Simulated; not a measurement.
Structure relaxation of AsF3

Theory: DFT PBE, scalar-relativistic, plane waves, PAW. Cutoff 420 eV, Γ-centred k mesh, Gaussian smearing, no spin polarisation in the final step.

The start is a database structure of AsF3, space group Pna2_1 (No. 33).

```
CELL_PARAMETERS angstrom
6.76293 0.00000 0.00000
0.00000 5.06848 0.00000
0.00000 0.00000 7.15071
ATOMIC_POSITIONS crystal
As 0.20920 0.46030 0.75587
As 0.79080 0.53970 0.25587
As 0.70920 0.03970 0.75587
As 0.29080 0.96030 0.25587
F 0.31949 0.18732 0.64480
F 0.68051 0.81268 0.14480
F 0.81949 0.31268 0.64480
F 0.18051 0.68732 0.14480
F 0.06066 0.09849 0.31114
F 0.93934 0.90151 0.81114
F 0.56066 0.40151 0.31114
F 0.43934 0.59849 0.81114
F 0.30966 0.13145 0.04299
F 0.69034 0.86855 0.54299
F 0.80966 0.36855 0.04299
F 0.19034 0.63145 0.54299
```

Steps on the 4×4×4 mesh (16 atoms). 8 of 9 steps are shown, and the free energy counts from the last. Trial steps that were taken back and renewals of the plane-wave basis can be among the rows.

```csv
step,ΔF (meV/atom),V (Å³/atom),P (GPa),largest force component (eV/Å)
1,23.6,15.32,4.32,0.415
2,21.3,17.48,-0.54,0.160
3,16.2,16.79,0.72,0.239
5,15.6,16.78,0.00,0.017
6,6.1,16.78,1.05,0.018
7,5.5,17.43,0.57,0.036
8,9.3,18.34,0.07,0.017
9,0.0,18.34,0.33,0.019
```

A final relaxation ran on a 4×4×4 mesh. The relaxed crystal, Pna2_1 (No. 33):

Space group Pna2_1 (No. 33). a = 7.305 Å, b = 5.508 Å, c = 7.739 Å, α = 90.00°, β = 90.00°, γ = 90.00°
```tsv
atom	site	symmetry	x	y	z
As	4a	1	0.2197	0.4780	0.7452
F	4a	1	0.3365	0.2295	0.6511
F	4a	1	0.0781	0.1271	0.3101
F	4a	1	0.3005	0.1380	0.0484
```

```yaml
Volume_per_atom: 19.5 Å³
Density: 2.8 g/cm³
Energy_over_the_elements: -2.154 eV/atom
Gap_on_the_4×4×4_mesh: 5.40 eV
```

The zero of energy is the elements' standard structures at the same level (F₂ as a molecule); no fitted shifts are applied.

The final run used a 4×4×4 mesh on its 16-atom cell and 0.02 eV smearing. No dispersion correction is applied, so the spacing between layers, chains or molecules is poorly fixed, and with it the volume and density.

Symmetry constrained the relaxation, so the result can be a saddle point.

Cost: 4 runs of about 23 core-minutes in all, on Intel Xeon Platinum 8259CL (Skylake/Cascade Lake) (shared hosts).